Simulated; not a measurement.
# BHS (triplet): PBE, r2SCAN, PBE0, B3LYP, wB97M-V, B2PLYP over vertical spin and charge gaps, cc-pVDZ, part 2 of 3

Gaussian basis; cc-pVDZ, all electrons in the functionals, frozen cores in the correlation of double hybrids and RPA. Earlier steps stand in the parts before.

## 16. PBE0, charge 1, quartet

The input, in.yaml:

```yaml
crystal:
  periodic: [false, false, false]
  atoms:
    - {symbol: B, position_ang: [0.000000, -0.194210, 1.266050]}
    - {symbol: S, position_ang: [0.000000, 0.040248, -0.487697]}
    - {symbol: H, position_ang: [0.000000, 0.802670, 1.935360]}
basis:
  gaussian: {orbitals: cc-pVDZ}
total_charge: 1
magnetization: {spin_polarized: true, initial_magnetization: 3}
hamiltonian: {xc: {name: PBE0}}
output: {orbitals: {seedname: orbitals}}
```

Launch:

```bash
$ dft run in.yaml --threads 1 --pin off --events-out ev --progress --plain --max-ram 2816MiB --backend cpu
```

The program printed, shortened:

```text
Functional definition: PBE0
  name "PBE0"
  cite "Adamo & Barone, J. Chem. Phys. 110, 6158 (1999) doi:10.1063/1.478522"
  cite "Perdew, Burke & Ernzerhof, Phys. Rev. Lett. 77, 3865 (1996) doi:10.1103/PhysRevLett.77.3865"
  parent pbe
[...]
368 factors; integrals over basis functions are off by at most 1.1e-3 eV
[...]
mean field -11509.01327687 eV, -422.9484368357 hartree, gradient 6.6e-5 eV, S^2 3.754653; 1 other end points of the search recorded, 0 dependent functions left out
reference -11509.01329777 eV, -422.9484376038 hartree; 12, 9 occupied and 25, 28 virtual orbitals, 368 factors
Total energy: -11509.01329777 eV, -422.9484376038 hartree
```

Wall time 0.97 s (1 thread of AMD EPYC 7R13, shared host).

From the report: ⟨S²⟩ of the determinant 3.755 (pure quartet: 3.75).

From charge 0, triplet: +1065.3 kJ/mol.

## 17. B3LYP, charge 0, triplet

in.yaml: that of step 16 with these lines changed.

```diff
@@ -8,5 +8,3 @@
   gaussian: {orbitals: cc-pVDZ}
-total_charge: 1
-magnetization: {spin_polarized: true, initial_magnetization: 3}
-hamiltonian: {xc: {name: PBE0}}
-output: {orbitals: {seedname: orbitals}}
+magnetization: {spin_polarized: true, initial_magnetization: 2}
+hamiltonian: {xc: {name: B3LYP}}
```

The command is unchanged.

The program printed, shortened:

```text
Functional definition: B3LYP
  name "B3LYP"
  cite "Stephens, Devlin, Chabalowski & Frisch, J. Phys. Chem. 98, 11623 (1994) doi:10.1021/j100096a001"
  cite "Becke, Phys. Rev. A 38, 3098 (1988) doi:10.1103/PhysRevA.38.3098"
  cite "Lee, Yang & Parr, Phys. Rev. B 37, 785 (1988) doi:10.1103/PhysRevB.37.785"
  cite "Vosko, Wilk & Nusair, Can. J. Phys. 58, 1200 (1980) doi:10.1139/p80-159"
[...]
368 factors; integrals over basis functions are off by at most 1.1e-3 eV
[...]
mean field -11525.40161569 eV, -423.5506971787 hartree, gradient 2.4e-5 eV, S^2 2.003088; 1 other end points of the search recorded, 0 dependent functions left out
reference -11525.40179702 eV, -423.5507038426 hartree; 12, 10 occupied and 25, 27 virtual orbitals, 368 factors
Total energy: -11525.40179702 eV, -423.5507038426 hartree
```

Run time: 0.85 s. Hardware: 1 thread of AMD EPYC 7R13, shared host.

From the report: ⟨S²⟩ of the determinant 2.003 (pure triplet: 2.00).

## 18. B3LYP, charge 0, singlet

in.yaml: that of step 17 with these lines changed.

```diff
@@ -8,3 +8,3 @@
   gaussian: {orbitals: cc-pVDZ}
-magnetization: {spin_polarized: true, initial_magnetization: 2}
+magnetization: {spin_polarized: true, initial_magnetization: 0}
 hamiltonian: {xc: {name: B3LYP}}
```

The command is unchanged.

The program printed, shortened:

```text
Functional definition: B3LYP
  name "B3LYP"
  cite "Stephens, Devlin, Chabalowski & Frisch, J. Phys. Chem. 98, 11623 (1994) doi:10.1021/j100096a001"
  cite "Becke, Phys. Rev. A 38, 3098 (1988) doi:10.1103/PhysRevA.38.3098"
  cite "Lee, Yang & Parr, Phys. Rev. B 37, 785 (1988) doi:10.1103/PhysRevB.37.785"
  cite "Vosko, Wilk & Nusair, Can. J. Phys. 58, 1200 (1980) doi:10.1139/p80-159"
[...]
368 factors; integrals over basis functions are off by at most 1.1e-3 eV
[...]
mean field -11527.22451543 eV, -423.6176875086 hartree, gradient 1.1e-5 eV, S^2 0.000000; 1 other end points of the search recorded, 0 dependent functions left out
reference -11527.22469388 eV, -423.6176940665 hartree; 11, 11 occupied and 26, 26 virtual orbitals, 368 factors
Total energy: -11527.22469388 eV, -423.6176940665 hartree
```

Run time: 1.1 s. Hardware: 1 thread of AMD EPYC 7R13, shared host.

From the report: ⟨S²⟩ of the determinant 0.000 (pure singlet: 0.00).

From charge 0, triplet: -175.9 kJ/mol.

## 19. B3LYP, charge 0, quintet

in.yaml: that of step 18 with these lines changed.

```diff
@@ -8,3 +8,3 @@
   gaussian: {orbitals: cc-pVDZ}
-magnetization: {spin_polarized: true, initial_magnetization: 0}
+magnetization: {spin_polarized: true, initial_magnetization: 4}
 hamiltonian: {xc: {name: B3LYP}}
```

The command is unchanged.

The program printed, shortened:

```text
Functional definition: B3LYP
  name "B3LYP"
  cite "Stephens, Devlin, Chabalowski & Frisch, J. Phys. Chem. 98, 11623 (1994) doi:10.1021/j100096a001"
  cite "Becke, Phys. Rev. A 38, 3098 (1988) doi:10.1103/PhysRevA.38.3098"
  cite "Lee, Yang & Parr, Phys. Rev. B 37, 785 (1988) doi:10.1103/PhysRevB.37.785"
  cite "Vosko, Wilk & Nusair, Can. J. Phys. 58, 1200 (1980) doi:10.1139/p80-159"
[...]
368 factors; integrals over basis functions are off by at most 1.1e-3 eV
[...]
mean field -11520.84537640 eV, -423.3832584731 hartree, gradient 2.2e-5 eV, S^2 6.004029; 1 other end points of the search recorded, 0 dependent functions left out
reference -11520.84556649 eV, -423.3832654588 hartree; 13, 9 occupied and 24, 28 virtual orbitals, 368 factors
Total energy: -11520.84556649 eV, -423.3832654588 hartree
```

It took 0.86 s on 1 thread of AMD EPYC 7R13, shared host.

From the report: ⟨S²⟩ of the determinant 6.004 (pure quintet: 6.00).

From charge 0, triplet: +439.6 kJ/mol.

## 20. B3LYP, charge 1, doublet

in.yaml: that of step 19 with these lines changed.

```diff
@@ -8,3 +8,4 @@
   gaussian: {orbitals: cc-pVDZ}
-magnetization: {spin_polarized: true, initial_magnetization: 4}
+total_charge: 1
+magnetization: {spin_polarized: true, initial_magnetization: 1}
 hamiltonian: {xc: {name: B3LYP}}
```

Launched as before.

The program printed, shortened:

```text
Functional definition: B3LYP
  name "B3LYP"
  cite "Stephens, Devlin, Chabalowski & Frisch, J. Phys. Chem. 98, 11623 (1994) doi:10.1021/j100096a001"
  cite "Becke, Phys. Rev. A 38, 3098 (1988) doi:10.1103/PhysRevA.38.3098"
  cite "Lee, Yang & Parr, Phys. Rev. B 37, 785 (1988) doi:10.1103/PhysRevB.37.785"
  cite "Vosko, Wilk & Nusair, Can. J. Phys. 58, 1200 (1980) doi:10.1139/p80-159"
[...]
368 factors; integrals over basis functions are off by at most 1.1e-3 eV
[...]
mean field -11516.74817874 eV, -423.2326892366 hartree, gradient 3.9e-6 eV, S^2 0.756280; 1 other end points of the search recorded, 0 dependent functions left out
reference -11516.74836179 eV, -423.2326959633 hartree; 11, 10 occupied and 26, 27 virtual orbitals, 368 factors
Total energy: -11516.74836179 eV, -423.2326959633 hartree
```

Run time: 1.1 s. Hardware: 1 thread of AMD EPYC 7R13, shared host.

From the report: ⟨S²⟩ of the determinant 0.756 (pure doublet: 0.75).

From charge 0, triplet: +834.9 kJ/mol.

## 21. B3LYP, charge 1, quartet

in.yaml: that of step 20 with these lines changed.

```diff
@@ -9,3 +9,3 @@
 total_charge: 1
-magnetization: {spin_polarized: true, initial_magnetization: 1}
+magnetization: {spin_polarized: true, initial_magnetization: 3}
 hamiltonian: {xc: {name: B3LYP}}
```

Same command.

The program printed, shortened:

```text
Functional definition: B3LYP
  name "B3LYP"
  cite "Stephens, Devlin, Chabalowski & Frisch, J. Phys. Chem. 98, 11623 (1994) doi:10.1021/j100096a001"
  cite "Becke, Phys. Rev. A 38, 3098 (1988) doi:10.1103/PhysRevA.38.3098"
  cite "Lee, Yang & Parr, Phys. Rev. B 37, 785 (1988) doi:10.1103/PhysRevB.37.785"
  cite "Vosko, Wilk & Nusair, Can. J. Phys. 58, 1200 (1980) doi:10.1139/p80-159"
[...]
368 factors; integrals over basis functions are off by at most 1.1e-3 eV
[...]
mean field -11514.31686175 eV, -423.1433399851 hartree, gradient 5.6e-5 eV, S^2 3.753559; 1 other end points of the search recorded, 0 dependent functions left out
reference -11514.31704634 eV, -423.1433467686 hartree; 12, 9 occupied and 25, 28 virtual orbitals, 368 factors
Total energy: -11514.31704634 eV, -423.1433467686 hartree
```

Run time: 0.83 s. Hardware: 1 thread of AMD EPYC 7R13, shared host.

From the report: ⟨S²⟩ of the determinant 3.754 (pure quartet: 3.75).

From charge 0, triplet: +1069.5 kJ/mol.

## 22. wB97M-V, charge 0, triplet

in.yaml: that of step 21 with these lines changed.

```diff
@@ -8,4 +8,4 @@
   gaussian: {orbitals: cc-pVDZ}
-total_charge: 1
-magnetization: {spin_polarized: true, initial_magnetization: 3}
-hamiltonian: {xc: {name: B3LYP}}
+magnetization: {spin_polarized: true, initial_magnetization: 2}
+hamiltonian: {xc: {name: wB97M-V}}
+output: {forces: true, orbitals: {seedname: orbitals}}
```

The command is unchanged.

The program printed:

```text
Functional definition: wB97M-V
  name "wB97M-V"
  cite "Mardirossian & Head-Gordon, J. Chem. Phys. 144, 214110 (2016) doi:10.1063/1.4952647"
  cite "Becke, J. Chem. Phys. 107, 8554 (1997) doi:10.1063/1.475007"
  cite "Vydrov & Van Voorhis, J. Chem. Phys. 133, 244103 (2010) doi:10.1063/1.3521275"
  # Of w^i u^j: cxij and so on, Table III.
  parameter omega = 0.3/bohr
  parameter cx = 0.15
  parameter cx01 = 1.007
  parameter cx10 = 0.259
  parameter css00 = 0.443
  parameter css04 = -1.437
  parameter css10 = -4.535
  parameter css20 = -3.390
  parameter css43 = 4.278
  parameter cos00 = 1.000
  parameter cos10 = 1.358
  parameter cos20 = 2.924
  parameter cos21 = -8.812
  parameter cos60 = -1.390
  parameter cos61 = 9.142
  parameter b = 6.0
  parameter c = 0.01
  gx(w, u) = 1 - cx + cx01*u + cx10*w
  gss(w, u) = css00 + css04*u^4 + css10*w + css20*w^2 + css43*w^4*u^3
  gos(w, u) = cos00 + cos10*w + (cos20 + cos21*u)*w^2 + (cos60 + cos61*u)*w^6
  exchange = spin_sum(e_x_unif_sr(omega)*gx(b97_w, b97_u_x)) + cx*exact_x_sr(omega) + exact_x_lr(omega)
  correlation = spin_sum(e_c_pw_mod_same_spin*gss(b97_w, b97_u_same))
      + integral(e_c_pw_mod_opposite_spin*gos(b97_w_opposite, b97_u_opposite)) + vv10(b, c)
368 factors; integrals over basis functions are off by at most 1.1e-3 eV
117 factors; integrals over basis functions are off by at most 7.3e-6 eV
mean field evaluation 1: about -11523.2050 eV, gradient 4.7e0 eV
mean field evaluation 2: about -11523.5097 eV, gradient 1.6e0 eV
mean field evaluation 4: about -11523.5940 eV, gradient 4.4e-1 eV
mean field evaluation 8: about -11523.6497 eV, gradient 1.3e-1 eV
mean field evaluation 16: about -11523.6511 eV, gradient 5.0e-4 eV
mean field -11523.65106562 eV, -423.4863656504 hartree, gradient 7.7e-6 eV, S^2 2.002039; 1 other end points of the search recorded, 0 dependent functions left out
the calculation of the forces begins
reference -11523.65109352 eV, -423.4863666756 hartree; 12, 10 occupied and 25, 27 virtual orbitals, 368 factors
Total energy: -11523.65109352 eV, -423.4863666756 hartree
Atom 0 at     0.000000    -0.194210     1.266050 Å, force    -0.000000    -0.214175     0.280844 eV/Å
Atom 1 at     0.000000     0.040248    -0.487697 Å, force     0.000000     0.051209    -0.392481 eV/Å
Atom 2 at     0.000000     0.802670     1.935360 Å, force     0.000000     0.162967     0.111636 eV/Å
Dipole moment:     0.000000     0.052819    -0.045061 e Å
```

Run time: 3.6 s. Hardware: 1 thread of AMD EPYC 7R13, shared host.

From the report: ⟨S²⟩ of the determinant 2.002 (pure triplet: 2.00).

## 23. wB97M-V, charge 0, singlet

in.yaml: that of step 22 with these lines changed.

```diff
@@ -8,3 +8,3 @@
   gaussian: {orbitals: cc-pVDZ}
-magnetization: {spin_polarized: true, initial_magnetization: 2}
+magnetization: {spin_polarized: true, initial_magnetization: 0}
 hamiltonian: {xc: {name: wB97M-V}}
```

The command is unchanged.

The program printed, shortened:

```text
Functional definition: wB97M-V
  name "wB97M-V"
  cite "Mardirossian & Head-Gordon, J. Chem. Phys. 144, 214110 (2016) doi:10.1063/1.4952647"
  cite "Becke, J. Chem. Phys. 107, 8554 (1997) doi:10.1063/1.475007"
  cite "Vydrov & Van Voorhis, J. Chem. Phys. 133, 244103 (2010) doi:10.1063/1.3521275"
  # Of w^i u^j: cxij and so on, Table III.
[...]
  gx(w, u) = 1 - cx + cx01*u + cx10*w
[...]
reference -11525.59450108 eV, -423.5577855861 hartree; 11, 11 occupied and 26, 26 virtual orbitals, 368 factors
Total energy: -11525.59450108 eV, -423.5577855861 hartree
Atom 0 at     0.000000    -0.194210     1.266050 Å, force    -0.000000     2.667350    -5.700479 eV/Å
Atom 1 at     0.000000     0.040248    -0.487697 Å, force     0.000000    -1.740685     4.262980 eV/Å
Atom 2 at     0.000000     0.802670     1.935360 Å, force     0.000000    -0.926666     1.437500 eV/Å
Dipole moment:     0.000000     0.010150     0.332306 e Å
```

Wall time 3.4 s (1 thread of AMD EPYC 7R13, shared host).

From the report: ⟨S²⟩ of the determinant 0.000 (pure singlet: 0.00).

From charge 0, triplet: -187.5 kJ/mol.

## 24. wB97M-V, charge 0, quintet

in.yaml: that of step 23 with these lines changed.

```diff
@@ -8,3 +8,3 @@
   gaussian: {orbitals: cc-pVDZ}
-magnetization: {spin_polarized: true, initial_magnetization: 0}
+magnetization: {spin_polarized: true, initial_magnetization: 4}
 hamiltonian: {xc: {name: wB97M-V}}
```

The command is unchanged.

The program printed:

```text
Functional definition: wB97M-V
  name "wB97M-V"
  cite "Mardirossian & Head-Gordon, J. Chem. Phys. 144, 214110 (2016) doi:10.1063/1.4952647"
  cite "Becke, J. Chem. Phys. 107, 8554 (1997) doi:10.1063/1.475007"
  cite "Vydrov & Van Voorhis, J. Chem. Phys. 133, 244103 (2010) doi:10.1063/1.3521275"
  # Of w^i u^j: cxij and so on, Table III.
  parameter omega = 0.3/bohr
  parameter cx = 0.15
  parameter cx01 = 1.007
  parameter cx10 = 0.259
  parameter css00 = 0.443
  parameter css04 = -1.437
  parameter css10 = -4.535
  parameter css20 = -3.390
  parameter css43 = 4.278
  parameter cos00 = 1.000
  parameter cos10 = 1.358
  parameter cos20 = 2.924
  parameter cos21 = -8.812
  parameter cos60 = -1.390
  parameter cos61 = 9.142
  parameter b = 6.0
  parameter c = 0.01
  gx(w, u) = 1 - cx + cx01*u + cx10*w
  gss(w, u) = css00 + css04*u^4 + css10*w + css20*w^2 + css43*w^4*u^3
  gos(w, u) = cos00 + cos10*w + (cos20 + cos21*u)*w^2 + (cos60 + cos61*u)*w^6
  exchange = spin_sum(e_x_unif_sr(omega)*gx(b97_w, b97_u_x)) + cx*exact_x_sr(omega) + exact_x_lr(omega)
  correlation = spin_sum(e_c_pw_mod_same_spin*gss(b97_w, b97_u_same))
      + integral(e_c_pw_mod_opposite_spin*gos(b97_w_opposite, b97_u_opposite)) + vv10(b, c)
368 factors; integrals over basis functions are off by at most 1.1e-3 eV
117 factors; integrals over basis functions are off by at most 7.3e-6 eV
mean field evaluation 1: about -11517.2720 eV, gradient 1.4e1 eV
mean field evaluation 2: about -11518.5077 eV, gradient 7.8e0 eV
mean field evaluation 4: about -11518.9591 eV, gradient 3.7e-1 eV
mean field evaluation 8: about -11519.0204 eV, gradient 4.7e-2 eV
mean field evaluation 16: about -11519.0207 eV, gradient 1.6e-3 eV
mean field -11519.02066209 eV, -423.3162014591 hartree, gradient 2.2e-5 eV, S^2 6.002783; 1 other end points of the search recorded, 0 dependent functions left out
the calculation of the forces begins
reference -11519.02068925 eV, -423.3162024573 hartree; 13, 9 occupied and 24, 28 virtual orbitals, 368 factors
Total energy: -11519.02068925 eV, -423.3162024573 hartree
Atom 0 at     0.000000    -0.194210     1.266050 Å, force    -0.000000    -1.554276     3.893737 eV/Å
Atom 1 at     0.000000     0.040248    -0.487697 Å, force     0.000000     0.897395    -3.603569 eV/Å
Atom 2 at     0.000000     0.802670     1.935360 Å, force     0.000000     0.656882    -0.290168 eV/Å
Dipole moment:    -0.000000     0.150684    -0.706905 e Å
```

Run time: 3.1 s. Hardware: 1 thread of AMD EPYC 7R13, shared host.

From the report: ⟨S²⟩ of the determinant 6.003 (pure quintet: 6.00).

From charge 0, triplet: +446.8 kJ/mol.

## 25. wB97M-V, charge 1, doublet

in.yaml: that of step 24 with these lines changed.

```diff
@@ -8,4 +8,5 @@
   gaussian: {orbitals: cc-pVDZ}
-magnetization: {spin_polarized: true, initial_magnetization: 4}
+total_charge: 1
+magnetization: {spin_polarized: true, initial_magnetization: 1}
 hamiltonian: {xc: {name: wB97M-V}}
-output: {forces: true, orbitals: {seedname: orbitals}}
+output: {orbitals: {seedname: orbitals}}
```

Launched as before.

The program printed, shortened:

```text
Functional definition: wB97M-V
  name "wB97M-V"
  cite "Mardirossian & Head-Gordon, J. Chem. Phys. 144, 214110 (2016) doi:10.1063/1.4952647"
  cite "Becke, J. Chem. Phys. 107, 8554 (1997) doi:10.1063/1.475007"
  cite "Vydrov & Van Voorhis, J. Chem. Phys. 133, 244103 (2010) doi:10.1063/1.3521275"
  # Of w^i u^j: cxij and so on, Table III.
[...]
  gx(w, u) = 1 - cx + cx01*u + cx10*w
[...]
368 factors; integrals over basis functions are off by at most 1.1e-3 eV
117 factors; integrals over basis functions are off by at most 7.3e-6 eV
[...]
mean field -11515.21388810 eV, -423.1763050952 hartree, gradient 7.8e-6 eV, S^2 0.754306; 1 other end points of the search recorded, 0 dependent functions left out
reference -11515.21391690 eV, -423.1763061538 hartree; 11, 10 occupied and 26, 27 virtual orbitals, 368 factors
Total energy: -11515.21391690 eV, -423.1763061538 hartree
```

It took 4 s on 1 thread of AMD EPYC 7R13, shared host.

From the report: ⟨S²⟩ of the determinant 0.754 (pure doublet: 0.75).

From charge 0, triplet: +814.1 kJ/mol.

## 26. wB97M-V, charge 1, quartet

in.yaml: that of step 25 with these lines changed.

```diff
@@ -9,3 +9,3 @@
 total_charge: 1
-magnetization: {spin_polarized: true, initial_magnetization: 1}
+magnetization: {spin_polarized: true, initial_magnetization: 3}
 hamiltonian: {xc: {name: wB97M-V}}
```

The command is unchanged.

The program printed, shortened:

```text
Functional definition: wB97M-V
  name "wB97M-V"
  cite "Mardirossian & Head-Gordon, J. Chem. Phys. 144, 214110 (2016) doi:10.1063/1.4952647"
  cite "Becke, J. Chem. Phys. 107, 8554 (1997) doi:10.1063/1.475007"
  cite "Vydrov & Van Voorhis, J. Chem. Phys. 133, 244103 (2010) doi:10.1063/1.3521275"
  # Of w^i u^j: cxij and so on, Table III.
[...]
  gx(w, u) = 1 - cx + cx01*u + cx10*w
[...]
368 factors; integrals over basis functions are off by at most 1.1e-3 eV
117 factors; integrals over basis functions are off by at most 7.3e-6 eV
[...]
mean field -11512.65522093 eV, -423.0822758110 hartree, gradient 2.9e-5 eV, S^2 3.752470; 1 other end points of the search recorded, 0 dependent functions left out
reference -11512.65524867 eV, -423.0822768306 hartree; 12, 9 occupied and 25, 28 virtual orbitals, 368 factors
Total energy: -11512.65524867 eV, -423.0822768306 hartree
```

Wall time 2.8 s (1 thread of AMD EPYC 7R13, shared host).

From the report: ⟨S²⟩ of the determinant 3.752 (pure quartet: 3.75).

From charge 0, triplet: +1060.9 kJ/mol.

## 27. B2PLYP, charge 0, triplet

The input, in.yaml:

```yaml
crystal:
  periodic: [false, false, false]
  atoms:
    - {symbol: B, position_ang: [0.000000, -0.194210, 1.266050]}
    - {symbol: S, position_ang: [0.000000, 0.040248, -0.487697]}
    - {symbol: H, position_ang: [0.000000, 0.802670, 1.935360]}
basis:
  gaussian: {orbitals: cc-pVDZ}
magnetization: {spin_polarized: true, initial_magnetization: 2}
hamiltonian: {xc: {name: B2PLYP}}
correlation: {electrons: outside_noble_gas}
```

The command is unchanged.

The program printed, shortened:

```text
Functional definition: B2PLYP
  name "B2PLYP"
  cite "Grimme, J. Chem. Phys. 124, 034108 (2006) doi:10.1063/1.2148954"
  cite "Becke, Phys. Rev. A 38, 3098 (1988) doi:10.1103/PhysRevA.38.3098"
  cite "Lee, Yang & Parr, Phys. Rev. B 37, 785 (1988) doi:10.1103/PhysRevB.37.785"
[...]
368 factors; integrals over basis functions are off by at most 1.1e-3 eV
[...]
mean field -11518.66217352 eV, -423.3030272471 hartree, gradient 8.3e-6 eV, S^2 2.005137; 2 other end points of the search recorded, 0 dependent functions left out
6 core orbitals not correlated: weight in the atoms' cores, before any rotation towards them, 1.000 or more for the frozen orbitals, at most 0.000 for the correlated occupied ones
reference -11518.66228871 eV, -423.3030314805 hartree; 6, 4 occupied and 25, 27 virtual orbitals, 368 factors
second order -5.68748444 eV of doubles, -0.00000000 eV of singles
Total energy: -11520.19790951 eV, -423.3594645040 hartree
```

Run time: 1.3 s. Hardware: 1 thread of AMD EPYC 7R13, shared host.

From the report: ⟨S²⟩ of the determinant 2.005 (pure triplet: 2.00).

## 28. B2PLYP, charge 0, singlet

in.yaml: that of step 27 with these lines changed.

```diff
@@ -8,3 +8,3 @@
   gaussian: {orbitals: cc-pVDZ}
-magnetization: {spin_polarized: true, initial_magnetization: 2}
+magnetization: {spin_polarized: true, initial_magnetization: 0}
 hamiltonian: {xc: {name: B2PLYP}}
```

The command is unchanged.

The program printed, shortened:

```text
Functional definition: B2PLYP
  name "B2PLYP"
  cite "Grimme, J. Chem. Phys. 124, 034108 (2006) doi:10.1063/1.2148954"
  cite "Becke, Phys. Rev. A 38, 3098 (1988) doi:10.1103/PhysRevA.38.3098"
  cite "Lee, Yang & Parr, Phys. Rev. B 37, 785 (1988) doi:10.1103/PhysRevB.37.785"
[...]
368 factors; integrals over basis functions are off by at most 1.1e-3 eV
[...]
mean field -11519.99437870 eV, -423.3519848847 hartree, gradient 6.9e-6 eV, S^2 0.239574; 5 other end points of the search recorded, 0 dependent functions left out
6 core orbitals not correlated: weight in the atoms' cores, before any rotation towards them, 1.000 or more for the frozen orbitals, at most 0.000 for the correlated occupied ones
reference -11519.99449113 eV, -423.3519890164 hartree; 5, 5 occupied and 26, 26 virtual orbitals, 368 factors
second order -7.43557904 eV of doubles, -0.00000000 eV of singles
Total energy: -11522.00209747 eV, -423.4257671886 hartree
```

Wall time 1.7 s (1 thread of AMD EPYC 7R13, shared host).

From the report: ⟨S²⟩ of the determinant 0.240 (pure singlet: 0.00).

From charge 0, triplet: -174.1 kJ/mol.

(Continued in part 3 of 3.)
